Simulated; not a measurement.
# BH3Cl (doublet): correlated methods under varied settings at distance Cl1–H2 along a hydrogen transfer = 1.372 Å

Aim: run BH3Cl (doublet) at one geometry under a spread of methods and options, and see what each costs and gives.

Method: the settings change from run to run; program: unnamed code, Gaussian basis.

12 further runs of the same task are left out: 5 for a known fault of the program, 1 for a mislabelled method, 6 that didn't finish.

## 1. The system

The geometry derives from fragments relaxed apart (PBE0/def2-TZVP) and kept rigid, so it is no stationary point. A hydrogen atom is moved between rigid fragments.

5 atoms, charge 0, spin multiplicity 2.

Atoms are counted from 1 here; the program's logs count them from 0.

Bond lengths: Cl1–H2 1.372 Å, B3–H4 1.191 Å, B3–H5 1.191 Å. Angles: H4–B3–H5 129.4°.

## 2. HF/cc-pVDZ

in.yaml reads:

```yaml
crystal:
  periodic: [false, false, false]
  atoms:
    - {symbol: Cl, position_ang: [-0.856157, 0.000000, 0.000000]}
    - {symbol: H, position_ang: [0.515843, 0.000000, 0.000000]}
    - {symbol: B, position_ang: [2.245843, 0.000000, 0.000000]}
    - {symbol: H, position_ang: [2.754916, 0.000000, 1.077008]}
    - {symbol: H, position_ang: [2.754916, 0.000000, -1.077008]}
basis:
  gaussian: {orbitals: cc-pVDZ}
magnetization: {spin_polarized: false, initial_magnetization: 1}
hamiltonian: {xc: hf}
output: {forces: true, orbitals: {seedname: orbitals}}
```

On the command line:

```bash
> dft run in.yaml --threads 1 --pin off --events-out ev --progress --plain --max-ram 2393MiB
```

Output:

```text
Functional definition: HF
  name "HF"
  cite "Fock, Z. Phys. 61, 126 (1930) doi:10.1007/BF01340294"
  parent pbe
  exchange = exact_x
  correlation = 0
456 factors; integrals over basis functions are off by at most 1.6e-3 eV
mean field evaluation 1: about -13218.9145 eV, gradient 1.4e1 eV
mean field evaluation 2: about -13218.9361 eV, gradient 1.4e1 eV
mean field evaluation 4: about -13220.1068 eV, gradient 1.7e0 eV
mean field evaluation 8: about -13220.1383 eV, gradient 1.1e-1 eV
mean field -13220.13847596 eV, -485.8311280597 hartree, gradient 4.4e-5 eV, S^2 0.750000; 0 other end points of the search recorded, 0 dependent functions left out
the calculation of the forces begins
reference -13220.13847596 eV, -485.8311280597 hartree; 13, 12 occupied and 34, 35 virtual orbitals, 456 factors
Total energy: -13220.13847596 eV, -485.8311280597 hartree
Atom 0 at    -0.856157     0.000000     0.000000 Å, force     0.412256     0.000000     0.000000 eV/Å
Atom 1 at     0.515843     0.000000     0.000000 Å, force    -1.038818     0.000000     0.000000 eV/Å
Atom 2 at     2.245843     0.000000     0.000000 Å, force     0.721222    -0.000000    -0.000000 eV/Å
Atom 3 at     2.754916     0.000000     1.077008 Å, force    -0.047330     0.000000     0.011110 eV/Å
Atom 4 at     2.754916     0.000000    -1.077008 Å, force    -0.047330    -0.000000    -0.011110 eV/Å
Dipole moment:     0.656255    -0.000000     0.000000 e Å
```

Wall time 0.54 s (1 thread of Intel Xeon Platinum 8375C at 2.90GHz, shared host).

## 3. CCSDT/STO-3G

in.yaml: that of step 2 with these lines changed.

```diff
@@ -9,5 +9,6 @@
 basis:
-  gaussian: {orbitals: cc-pVDZ}
-magnetization: {spin_polarized: false, initial_magnetization: 1}
-hamiltonian: {xc: hf}
-output: {forces: true, orbitals: {seedname: orbitals}}
+  gaussian: {orbitals: STO-3G, fitting: {mean_field: def2-universal-jkfit}}
+magnetization: {spin_polarized: true, initial_magnetization: 1}
+hamiltonian: {xc: {name: PBE0}}
+correlation: {method: ccsdt, electrons: valence}
+scf: {lower_state_search: off}
```

The command is unchanged.

Output, shortened:

```text
Functional definition: PBE0
  name "PBE0"
  cite "Adamo & Barone, J. Chem. Phys. 110, 6158 (1999) doi:10.1063/1.478522"
  cite "Perdew, Burke & Ernzerhof, Phys. Rev. Lett. 77, 3865 (1996) doi:10.1103/PhysRevLett.77.3865"
  parent pbe
[...]
257 factors; integrals over basis functions are off by at most 9.1e-3 eV
[...]
mean field -13094.11810674 eV, -481.1999649107 hartree, gradient 1.9e-6 eV, S^2 0.753218; 0 other end points of the search recorded, 0 dependent functions left out
6 core orbitals not correlated: weight in the atoms' cores, before any rotation towards them, 1.000 or more for the frozen orbitals, at most 0.000 for the correlated occupied ones
reference -13076.34443611 eV, -480.5467945623 hartree; 7, 6 occupied and 4, 5 virtual orbitals, 257 factors
second order -1.10391889 eV of doubles, -0.06262574 eV of singles
cycle   1  -1.49576704 eV  change   -3.3e-1 eV  update   4.9e-2
[...]
cycle  13  -1.71080185 eV  change    5.6e-7 eV  update   1.0e-6
Total energy: -13078.05523796 eV, -480.6096653706 hartree
Checks for a lower state left out: stability, starts, cluster_reference, orbital_swaps, neighbouring_geometries, increment
```

It took 1.1 s on 1 thread of Intel Xeon Platinum 8375C at 2.90GHz, shared host.

From the report: ⟨S²⟩ of the determinant 0.753 (pure doublet: 0.75); correlation -1.7108 eV; T1 0.012; largest double amplitude 0.07. The orbitals are Kohn-Sham ones, so correlation energy and T1 don't compare with those on Hartree-Fock orbitals.

## 4. HF/6-31G*

in.yaml: that of step 3 with these lines changed.

```diff
@@ -9,6 +9,6 @@
 basis:
-  gaussian: {orbitals: STO-3G, fitting: {mean_field: def2-universal-jkfit}}
+  gaussian: {orbitals: "6-31G*"}
 magnetization: {spin_polarized: true, initial_magnetization: 1}
-hamiltonian: {xc: {name: PBE0}}
-correlation: {method: ccsdt, electrons: valence}
-scf: {lower_state_search: off}
+hamiltonian: {xc: hf}
+accuracy: high
+output: {forces: true, orbitals: {seedname: orbitals}}
```

Same command.

Output, shortened:

```text
Functional definition: HF
  name "HF"
  cite "Fock, Z. Phys. 61, 126 (1930) doi:10.1007/BF01340294"
  parent pbe
[...]
753 factors; integrals over basis functions are off by at most 3.4e-9 eV
[...]
mean field -13219.37225953 eV, -485.8029701254 hartree, gradient 6.9e-8 eV, S^2 0.765770; 0 other end points of the search recorded, 0 dependent functions left out
[...]
reference -13219.37225953 eV, -485.8029701254 hartree; 13, 12 occupied and 27, 28 virtual orbitals, 753 factors
Total energy: -13219.37225953 eV, -485.8029701254 hartree
Atom 0 at    -0.856157     0.000000     0.000000 Å, force     0.178542     0.000000    -0.000000 eV/Å
Atom 1 at     0.515843     0.000000     0.000000 Å, force    -0.508971    -0.000000     0.000000 eV/Å
Atom 2 at     2.245843     0.000000     0.000000 Å, force     0.648706    -0.000000    -0.000000 eV/Å
Atom 3 at     2.754916     0.000000     1.077008 Å, force    -0.159139    -0.000000    -0.249139 eV/Å
Atom 4 at     2.754916     0.000000    -1.077008 Å, force    -0.159139    -0.000000     0.249139 eV/Å
Dipole moment:     0.661158     0.000000    -0.000000 e Å
```

It took 0.84 s on 1 thread of Intel Xeon Platinum 8375C at 2.90GHz, shared host.

From the report: ⟨S²⟩ of the determinant 0.766 (pure doublet: 0.75).

## 5. BCCD on UHF/6-31G

in.yaml: that of step 4 with these lines changed.

```diff
@@ -9,6 +9,6 @@
 basis:
-  gaussian: {orbitals: "6-31G*"}
+  gaussian: {orbitals: 6-31G}
 magnetization: {spin_polarized: true, initial_magnetization: 1}
-hamiltonian: {xc: hf}
-accuracy: high
-output: {forces: true, orbitals: {seedname: orbitals}}
+correlation: {method: bccd, electrons: valence}
+scf: {lower_state_search: off}
+output: {forces: true}
```

Launched as before.

Output, shortened:

```text
Functional definition: HF
  name "HF"
  cite "Fock, Z. Phys. 61, 126 (1930) doi:10.1007/BF01340294"
  parent pbe
[...]
362 factors; integrals over basis functions are off by at most 3.1e-4 eV
[...]
mean field -13218.62836694 eV, -485.7756325770 hartree, gradient 2.6e-6 eV, S^2 0.764918; 0 other end points of the search recorded, 0 dependent functions left out
6 core orbitals not correlated: weight in the atoms' cores, before any rotation towards them, 1.000 or more for the frozen orbitals, at most 0.000 for the correlated occupied ones
reference -13218.62836694 eV, -485.7756325770 hartree; 7, 6 occupied and 15, 16 virtual orbitals, 362 factors
second order -2.47884885 eV of doubles, -0.00000000 eV of singles
cycle   1  -2.92730702 eV  change   -4.5e-1 eV  update   5.4e-2
[...]
cycle  12  -3.12657927 eV  change    3.9e-7 eV  update   9.8e-7
[...]
Total energy: -13221.75494621 eV, -485.8905322459 hartree
Atom 0 at    -0.856157     0.000000     0.000000 Å, force    -1.199142     0.000000     0.000000 eV/Å
Atom 1 at     0.515843     0.000000     0.000000 Å, force     1.009440     0.000000     0.000000 eV/Å
Atom 2 at     2.245843     0.000000     0.000000 Å, force     0.159453     0.000000    -0.000000 eV/Å
Atom 3 at     2.754916     0.000000     1.077008 Å, force     0.015125    -0.000000     0.188160 eV/Å
Atom 4 at     2.754916     0.000000    -1.077008 Å, force     0.015125     0.000000    -0.188160 eV/Å
Dipole moment:     0.675403    -0.000000     0.000000 e Å
Checks for a lower state left out: starts, cluster_reference, orbital_swaps, neighbouring_geometries, increment
```

It took 1.1 s on 1 thread of Intel Xeon Platinum 8375C at 2.90GHz, shared host.

From the report: ⟨S²⟩ of the determinant 0.765 (pure doublet: 0.75); correlation -3.1266 eV; largest double amplitude 0.05.

## 6. All runs side by side

Where basis and cores are those of an earlier UCCSDT(Q)/cc-pVDZ run (-13227.3659 eV), and the state is the same kind, the miss against it is given.

```tsv
level	correlated	functions	energy (eV)	from UCCSDT(Q) (meV)	time
HF/cc-pVDZ		47	-13220.1385	7227.4	0.54 s
CCSDT/STO-3G (on PBE0 orbitals)	valence	17	-13078.0552		1.1 s
HF/6-31G*		40	-13219.3723		0.84 s
BCCD on UHF/6-31G	valence	28	-13221.7549		1.1 s
```

## 7. Results

```
quantity                     value
    runs                         4
quickest        HF/cc-pVDZ, 0.54 s
 slowest  BCCD on UHF/6-31G, 1.1 s
```

Total energies in different bases, with other cores or another treatment of relativity can't be set against each other. BCCD on UHF/6-31G took 2 times as long as HF/cc-pVDZ; the jobs differ in more than the method. Hartree-Fock, CASSCF and CASCI lack dynamic correlation by design.
